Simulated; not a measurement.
# BPH2 (triplet): correlated methods under varied settings at a displaced geometry (v1)

What do other methods and options give for BPH2 (triplet) at this geometry, and how long do they take?

Method: the settings change from run to run; program: unnamed code, Gaussian basis.

28 further runs of the same task are left out: 3 for a known fault of the program, 13 that didn't finish, 12 set aside as unsound or not needed.

## 1. The system

The geometry is a PBE0/def2-TZVP stationary point (not a proven minimum) with its atoms shifted at random (size 0.040 Å).

4 atoms, charge 0, spin multiplicity 3.

Atoms are counted from 1 here; the program's logs count them from 0.

Bond lengths: B1–P2 1.899 Å, B1–H3 1.210 Å, B1–H4 1.204 Å. Angles: P2–B1–H3 117.7°, P2–B1–H4 118.5°, H3–B1–H4 123.8°.

## 2. MRCISD+Q(2,4)/6-31G

Input file in.yaml:

```yaml
crystal:
  periodic: [false, false, false]
  atoms:
    - {symbol: B, position_ang: [0.000785, 0.010874, 1.316671]}
    - {symbol: P, position_ang: [-0.000048, -0.005269, -0.582261]}
    - {symbol: H, position_ang: [0.047916, 1.085838, 1.870281]}
    - {symbol: H, position_ang: [-0.054861, -1.040570, 1.900084]}
basis:
  gaussian: {orbitals: 6-31G}
magnetization: {spin_polarized: false, initial_magnetization: 2}
correlation: {method: fic_mrcisd_q, electrons: outside_noble_gas, active_space: {window: {electrons: 2, orbitals: 4}}}
accuracy: high
```

Launch:

```sh
> dft run in.yaml --threads 1 --pin off --events-out ev --progress --plain --max-ram 2393MiB
```

Standard output (excerpt; [...] marks lines left out):

```text
Functional definition: HF
  name "HF"
  cite "Fock, Z. Phys. 61, 126 (1930) doi:10.1007/BF01340294"
  parent pbe
[...]
586 factors; integrals over basis functions are off by at most 4.3e-9 eV
[...]
mean field -9972.53182695 eV, -366.4837850156 hartree, gradient 3.4e-8 eV, S^2 2.000000; 0 other end points of the search recorded, 0 dependent functions left out
reference -9972.53182695 eV, -366.4837850156 hartree; 12, 10 occupied and 14, 16 virtual orbitals, 586 factors
state -9972.57257724 eV, -366.4852825609 hartree
contracted CI cycle   1: correlation 0.00000000 eV, 0.0000000000 hartree, residual 1.12e1 eV
contracted CI cycle   2: correlation -2.52372873 eV, -0.0927453203 hartree, residual 1.83e0 eV
contracted CI cycle   3: correlation -2.61100627 eV, -0.0959527106 hartree, residual 4.82e-1 eV
contracted CI cycle   4: correlation -2.61691823 eV, -0.0961699711 hartree, residual 1.31e-1 eV
contracted CI cycle   5: correlation -2.61746147 eV, -0.0961899350 hartree, residual 4.49e-2 eV
contracted CI cycle   6: correlation -2.61751886 eV, -0.0961920439 hartree, residual 1.38e-2 eV
contracted CI cycle   7: correlation -2.61752389 eV, -0.0961922287 hartree, residual 5.02e-3 eV
contracted CI cycle   8: correlation -2.61752454 eV, -0.0961922527 hartree, residual 1.76e-3 eV
contracted CI cycle   9: correlation -2.61752464 eV, -0.0961922563 hartree, residual 7.40e-4 eV
contracted CI cycle  10: correlation -2.61752466 eV, -0.0961922569 hartree, residual 3.01e-4 eV
contracted CI cycle  11: correlation -2.61752466 eV, -0.0961922570 hartree, residual 1.08e-4 eV
contracted CI cycle  12: correlation -2.61752466 eV, -0.0961922570 hartree, residual 3.92e-5 eV
contracted CI cycle  13: correlation -2.61752466 eV, -0.0961922570 hartree, residual 1.61e-5 eV
contracted CI cycle  14: correlation -2.61752466 eV, -0.0961922570 hartree, residual 8.10e-6 eV
contracted CI cycle  15: correlation -2.61752466 eV, -0.0961922570 hartree, residual 4.14e-6 eV
contracted CI cycle  16: correlation -2.61752466 eV, -0.0961922570 hartree, residual 1.77e-6 eV
state -9972.57257724 eV, -366.4852825609 hartree; corrected -9975.35652514 eV, -366.5875907594 hartree
Total energy: -9975.35652514 eV, -366.5875907594 hartree
```

Run time: 4.9 s. Hardware: 1 thread of Intel Xeon at 2.50GHz, shared host.

From the report: 16 determinants; active occupations 1.00, 1.00, 0.00, 0.00.

## 3. MP2 on UHF/6-31G*

Input file in.yaml:

```yaml
crystal:
  periodic: [false, false, false]
  atoms:
    - {symbol: B, position_ang: [0.000785, 0.010874, 1.316671]}
    - {symbol: P, position_ang: [-0.000048, -0.005269, -0.582261]}
    - {symbol: H, position_ang: [0.047916, 1.085838, 1.870281]}
    - {symbol: H, position_ang: [-0.054861, -1.040570, 1.900084]}
basis:
  gaussian: {orbitals: "6-31G*"}
magnetization: {spin_polarized: true, initial_magnetization: 2}
correlation: {method: mp2, electrons: all}
output: {forces: true}
```

Same command.

Standard output (excerpt; [...] marks lines left out):

```text
Functional definition: HF
  name "HF"
  cite "Fock, Z. Phys. 61, 126 (1930) doi:10.1007/BF01340294"
  parent pbe
[...]
371 factors; integrals over basis functions are off by at most 8.6e-4 eV
[...]
mean field -9973.43519264 eV, -366.5169830923 hartree, gradient 7.2e-6 eV, S^2 2.017429; 0 other end points of the search recorded, 0 dependent functions left out
reference -9973.43519264 eV, -366.5169830923 hartree; 12, 10 occupied and 26, 28 virtual orbitals, 371 factors
second order -4.23501243 eV of doubles, -0.00000000 eV of singles
[...]
Total energy: -9977.67020507 eV, -366.6726169285 hartree
Atom 0 at     0.000785     0.010874     1.316671 Å, force    -0.022800     0.146785     0.094103 eV/Å
Atom 1 at    -0.000048    -0.005269    -0.582261 Å, force     0.006359    -0.015070    -0.199539 eV/Å
Atom 2 at     0.047916     1.085838     1.870281 Å, force    -0.012516    -0.499591     0.034942 eV/Å
Atom 3 at    -0.054861    -1.040570     1.900084 Å, force     0.028958     0.367876     0.070494 eV/Å
Dipole moment:     0.001347    -0.000861     0.128332 e Å
```

It took 2.6 s on 1 thread of Intel Xeon at 2.50GHz, shared host.

From the report: ⟨S²⟩ of the determinant 2.017 (pure triplet: 2.00).

## 4. CASCI(4,3)/6-31G

Edit in.yaml of step 3 so:

```diff
@@ -8,5 +8,4 @@
 basis:
-  gaussian: {orbitals: "6-31G*"}
-magnetization: {spin_polarized: true, initial_magnetization: 2}
-correlation: {method: mp2, electrons: all}
-output: {forces: true}
+  gaussian: {orbitals: 6-31G}
+magnetization: {spin_polarized: false, initial_magnetization: 2}
+correlation: {active_space: {window: {electrons: 4, orbitals: 3}, fixed_orbitals: true}}
```

Same command.

Standard output:

```text
Functional definition: HF
  name "HF"
  cite "Fock, Z. Phys. 61, 126 (1930) doi:10.1007/BF01340294"
  parent pbe
  exchange = exact_x
  correlation = 0
330 factors; integrals over basis functions are off by at most 2.6e-4 eV
mean field evaluation 1: about -9971.7548 eV, gradient 9.4e0 eV
mean field evaluation 2: about -9971.7530 eV, gradient 9.4e0 eV
mean field evaluation 4: about -9972.5285 eV, gradient 5.4e-1 eV
mean field evaluation 8: about -9972.5318 eV, gradient 6.3e-4 eV
mean field -9972.53177639 eV, -366.4837831576 hartree, gradient 3.0e-6 eV, S^2 2.000000; 0 other end points of the search recorded, 0 dependent functions left out
reference -9972.53177639 eV, -366.4837831576 hartree; 12, 10 occupied and 14, 16 virtual orbitals, 330 factors
state -9972.53177639 eV, -366.4837831576 hartree
Total energy: -9972.53177639 eV, -366.4837831576 hartree
```

It took 0.91 s on 1 thread of Intel Xeon at 2.50GHz, shared host.

From the report: 9 determinants; active occupations 2.00, 1.00, 1.00. With so small a space the active step adds no correlation: the energy is the mean field's.

## 5. CASSCF(4,6)/cc-pVDZ

Edit in.yaml of step 4 so:

```diff
@@ -8,4 +8,4 @@
 basis:
-  gaussian: {orbitals: 6-31G}
+  gaussian: {orbitals: cc-pVDZ}
 magnetization: {spin_polarized: false, initial_magnetization: 2}
-correlation: {active_space: {window: {electrons: 4, orbitals: 3}, fixed_orbitals: true}}
+correlation: {active_space: {window: {electrons: 4, orbitals: 6}}}
```

Same command.

Standard output:

```text
Functional definition: HF
  name "HF"
  cite "Fock, Z. Phys. 61, 126 (1930) doi:10.1007/BF01340294"
  parent pbe
  exchange = exact_x
  correlation = 0
409 factors; integrals over basis functions are off by at most 9.0e-4 eV
mean field evaluation 1: about -9972.8411 eV, gradient 1.1e1 eV
mean field evaluation 2: about -9972.8711 eV, gradient 1.1e1 eV
mean field evaluation 4: about -9973.8219 eV, gradient 9.3e-1 eV
mean field evaluation 8: about -9973.8319 eV, gradient 7.5e-2 eV
mean field -9973.83202637 eV, -366.5315664630 hartree, gradient 4.6e-6 eV, S^2 2.000000; 0 other end points of the search recorded, 0 dependent functions left out
reference -9973.83202637 eV, -366.5315664630 hartree; 12, 10 occupied and 30, 32 virtual orbitals, 409 factors
state -9974.69966641 eV, -366.5634516462 hartree
the orbitals are reached from a further start. From the first start the search ends at -9974.52792846 eV, -366.5571403930 hartree
Total energy: -9974.69966641 eV, -366.5634516462 hartree
```

Wall time 8 s (1 thread of Intel Xeon at 2.50GHz, shared host).

From the report: 225 determinants; active occupations 1.96, 1.00, 1.00, 0.02, 0.01, 0.01.

## 6. CASSCF(6,4)/cc-pVDZ

Edit in.yaml of step 5 so:

```diff
@@ -10,2 +10,2 @@
 magnetization: {spin_polarized: false, initial_magnetization: 2}
-correlation: {active_space: {window: {electrons: 4, orbitals: 6}}}
+correlation: {active_space: {window: {electrons: 6, orbitals: 4}}}
```

Launched as before.

Standard output:

```text
Functional definition: HF
  name "HF"
  cite "Fock, Z. Phys. 61, 126 (1930) doi:10.1007/BF01340294"
  parent pbe
  exchange = exact_x
  correlation = 0
409 factors; integrals over basis functions are off by at most 9.0e-4 eV
mean field evaluation 1: about -9972.8411 eV, gradient 1.1e1 eV
mean field evaluation 2: about -9972.8711 eV, gradient 1.1e1 eV
mean field evaluation 4: about -9973.8219 eV, gradient 9.3e-1 eV
mean field evaluation 8: about -9973.8319 eV, gradient 7.5e-2 eV
mean field -9973.83202637 eV, -366.5315664630 hartree, gradient 4.6e-6 eV, S^2 2.000000; 0 other end points of the search recorded, 0 dependent functions left out
reference -9973.83202637 eV, -366.5315664630 hartree; 12, 10 occupied and 30, 32 virtual orbitals, 409 factors
state -9973.83301183 eV, -366.5316026778 hartree
Total energy: -9973.83301183 eV, -366.5316026778 hartree
```

Wall time 4.6 s (1 thread of Intel Xeon at 2.50GHz, shared host).

From the report: 16 determinants; active occupations 2.00, 2.00, 1.00, 1.00.

## 7. BCCD on ROHF/6-31++G**

Edit in.yaml of step 6 so:

```diff
@@ -8,4 +8,5 @@
 basis:
-  gaussian: {orbitals: cc-pVDZ}
+  gaussian: {orbitals: "6-31++G**"}
 magnetization: {spin_polarized: false, initial_magnetization: 2}
-correlation: {active_space: {window: {electrons: 6, orbitals: 4}}}
+correlation: {method: bccd, electrons: outside_noble_gas}
+scf: {lower_state_search: full}
```

The command is unchanged.

Standard output (excerpt; [...] marks lines left out):

```text
Functional definition: HF
  name "HF"
  cite "Fock, Z. Phys. 61, 126 (1930) doi:10.1007/BF01340294"
  parent pbe
[...]
477 factors; integrals over basis functions are off by at most 1.1e-3 eV
[...]
mean field -9973.37058828 eV, -366.5146089260 hartree, gradient 2.0e-6 eV, S^2 2.000000; 7 other end points of the search recorded, 0 dependent functions left out
determinant -9973.37058828 eV, -366.5146089260 hartree, with singles and doubles -9978.63045056 eV, -366.7079052993 hartree
determinant -9971.44993082 eV, -366.4440260660 hartree, with singles and doubles -9977.04670123 eV, -366.6497035852 hartree
determinant -9970.28845676 eV, -366.4013426818 hartree, with singles and doubles -9975.63160372 eV, -366.5976997109 hartree
6 core orbitals not correlated: weight in the atoms' cores, before any rotation towards them, 1.000 or more for the frozen orbitals, at most 0.000 for the correlated occupied ones
reference -9973.37058828 eV, -366.5146089260 hartree; 6, 4 occupied and 42, 44 virtual orbitals, 477 factors
second order -4.27888207 eV of doubles, -0.08438493 eV of singles
cycle   1  -5.23384191 eV  change   -1.8e-1 eV  update   1.8e-2
[...]
cycle   9  -5.23764745 eV  change    1.0e-6 eV  update   6.9e-6
Total energy: -9978.60823573 eV, -366.7070889196 hartree
```

It took 13 s on 1 thread of Intel Xeon at 2.50GHz, shared host.

From the report: correlation -5.2376 eV; largest double amplitude 0.05.

## 8. CASSCF(10,8)/6-31G*

Edit in.yaml of step 7 so:

```diff
@@ -8,5 +8,6 @@
 basis:
-  gaussian: {orbitals: "6-31++G**"}
+  gaussian: {orbitals: "6-31G*"}
 magnetization: {spin_polarized: false, initial_magnetization: 2}
-correlation: {method: bccd, electrons: outside_noble_gas}
-scf: {lower_state_search: full}
+correlation: {active_space: {window: {electrons: 10, orbitals: 8}}}
+scf: {lower_state_search: off}
+output: {forces: true}
```

The command is unchanged.

Standard output (excerpt; [...] marks lines left out):

```text
Functional definition: HF
  name "HF"
  cite "Fock, Z. Phys. 61, 126 (1930) doi:10.1007/BF01340294"
  parent pbe
[...]
371 factors; integrals over basis functions are off by at most 8.6e-4 eV
[...]
mean field -9973.28799659 eV, -366.5115737373 hartree, gradient 5.1e-6 eV, S^2 2.000000; 0 other end points of the search recorded, 0 dependent functions left out
reference -9973.28799659 eV, -366.5115737373 hartree; 12, 10 occupied and 26, 28 virtual orbitals, 371 factors
state -9974.15373014 eV, -366.5433888583 hartree
[...]
Total energy: -9974.15373014 eV, -366.5433888583 hartree
Atom 0 at     0.000785     0.010874     1.316671 Å, force    -0.024696     0.152772     0.497667 eV/Å
Atom 1 at    -0.000048    -0.005269    -0.582261 Å, force     0.006565    -0.019379    -0.561386 eV/Å
Atom 2 at     0.047916     1.085838     1.870281 Å, force    -0.017007    -0.610756     0.016512 eV/Å
Atom 3 at    -0.054861    -1.040570     1.900084 Å, force     0.035138     0.477362     0.047207 eV/Å
Dipole moment:     0.001563    -0.001381     0.131431 e Å
Checks for a lower state left out: stability, starts, cluster_reference, orbital_swaps, neighbouring_geometries, increment
```

Run time: 3.6 s. Hardware: 1 thread of Intel Xeon at 2.50GHz, shared host.

From the report: 3,136 determinants; active occupations 2.00, 2.00, 1.99, 1.97, 1.00, 1.00, 0.03, 0.02.

## 9. CCSDT(Q) on UHF/6-31G

Input file in.yaml:

```yaml
crystal:
  periodic: [false, false, false]
  atoms:
    - {symbol: B, position_ang: [0.000785, 0.010874, 1.316671]}
    - {symbol: P, position_ang: [-0.000048, -0.005269, -0.582261]}
    - {symbol: H, position_ang: [0.047916, 1.085838, 1.870281]}
    - {symbol: H, position_ang: [-0.054861, -1.040570, 1.900084]}
basis:
  gaussian: {orbitals: 6-31G}
magnetization: {spin_polarized: true, initial_magnetization: 2}
correlation: {method: ccsdt_q, electrons: valence}
```

Launched as before.

Standard output (excerpt; [...] marks lines left out):

```text
Functional definition: HF
  name "HF"
  cite "Fock, Z. Phys. 61, 126 (1930) doi:10.1007/BF01340294"
  parent pbe
[...]
559 factors; integrals over basis functions are off by at most 9.7e-8 eV
[...]
mean field -9972.60516961 eV, -366.4864803087 hartree, gradient 2.2e-6 eV, S^2 2.008910; 3 other end points of the search recorded, 0 dependent functions left out
determinant -9972.60516961 eV, -366.4864803087 hartree, with singles and doubles -9975.32239845 eV, -366.5863366267 hartree
determinant -9970.85795239 eV, -366.4222712602 hartree, with singles and doubles -9973.96000772 eV, -366.5362696907 hartree
determinant -9969.63287274 eV, -366.3772504135 hartree, with singles and doubles -9972.41843446 eV, -366.4796179183 hartree
6 core orbitals not correlated: weight in the atoms' cores, before any rotation towards them, 1.000 or more for the frozen orbitals, at most 0.000 for the correlated occupied ones
reference -9972.60516961 eV, -366.4864803087 hartree; 6, 4 occupied and 14, 16 virtual orbitals, 559 factors
second order -2.10967702 eV of doubles, -0.00000000 eV of singles
cycle   1  -2.51485055 eV  change   -4.1e-1 eV  update   6.2e-2
[...]
cycle  17  -2.78968374 eV  change   -2.7e-7 eV  update   7.8e-7
perturbative correction -0.00099830 eV, -0.0000366867 hartree
Total energy: -9975.39585165 eV, -366.5890359820 hartree
```

It took 9 s on 1 thread of Intel Xeon at 2.50GHz, shared host.

From the report: ⟨S²⟩ of the determinant 2.009 (pure triplet: 2.00); correlation -2.7907 eV; T1 0.019; largest double amplitude 0.05.

## 10. CASSCF(2,10)/cc-pVDZ

Edit in.yaml of step 9 so:

```diff
@@ -8,4 +8,4 @@
 basis:
-  gaussian: {orbitals: 6-31G}
-magnetization: {spin_polarized: true, initial_magnetization: 2}
-correlation: {method: ccsdt_q, electrons: valence}
+  gaussian: {orbitals: cc-pVDZ}
+magnetization: {spin_polarized: false, initial_magnetization: 2}
+correlation: {active_space: {window: {electrons: 2, orbitals: 10}}}
```

Launched as before.

Standard output:

```text
Functional definition: HF
  name "HF"
  cite "Fock, Z. Phys. 61, 126 (1930) doi:10.1007/BF01340294"
  parent pbe
  exchange = exact_x
  correlation = 0
409 factors; integrals over basis functions are off by at most 9.0e-4 eV
mean field evaluation 1: about -9972.8411 eV, gradient 1.1e1 eV
mean field evaluation 2: about -9972.8711 eV, gradient 1.1e1 eV
mean field evaluation 4: about -9973.8219 eV, gradient 9.3e-1 eV
mean field evaluation 8: about -9973.8319 eV, gradient 7.5e-2 eV
mean field -9973.83202637 eV, -366.5315664630 hartree, gradient 4.6e-6 eV, S^2 2.000000; 0 other end points of the search recorded, 0 dependent functions left out
reference -9973.83202637 eV, -366.5315664630 hartree; 12, 10 occupied and 30, 32 virtual orbitals, 409 factors
state -9974.02192419 eV, -366.5385450792 hartree
Total energy: -9974.02192419 eV, -366.5385450792 hartree
```

It took 30 s on 1 thread of Intel Xeon at 2.50GHz, shared host.

From the report: 100 determinants; active occupations 0.99, 0.99, 0.00, 0.00, 0.00, 0.00, 0.00, 0.00, 0.00, 0.00.

## 11. The runs in one table

Where basis and cores are those of an earlier UCCSDT(Q)/cc-pVDZ run (-9979.4431 eV), and the state is the same kind, the miss against it is given.

```tsv
level	correlated	functions	energy (eV)	from UCCSDT(Q) (meV)	time
MRCISD+Q(2,4)/6-31G	outside noble gas	26	-9975.3565		4.9 s
MP2 on UHF/6-31G*	all	38	-9977.6702		2.6 s
CASCI(4,3)/6-31G		26	-9972.5318		0.91 s
CASSCF(4,6)/cc-pVDZ		42	-9974.6997	4743.4	8 s
CASSCF(6,4)/cc-pVDZ		42	-9973.8330	5610.1	4.6 s
BCCD on ROHF/6-31++G**	outside noble gas	54	-9978.6082		13 s
CASSCF(10,8)/6-31G*		38	-9974.1537		3.6 s
CCSDT(Q) on UHF/6-31G	valence	26	-9975.3959		9 s
CASSCF(2,10)/cc-pVDZ		42	-9974.0219	5421.2	30 s
```

## 12. Summary of results

| quantity | value |
| --- | --- |
| runs | 9 |
| quickest | CASCI(4,3)/6-31G, 0.91 s |
| slowest | CASSCF(2,10)/cc-pVDZ, 30 s |

**Reading.** Total energies in different bases, with other cores or another treatment of relativity can't be set against each other. CASSCF(2,10)/cc-pVDZ took 33 times as long as CASCI(4,3)/6-31G; the jobs differ in more than the method. Hartree-Fock, CASSCF and CASCI lack dynamic correlation by design.
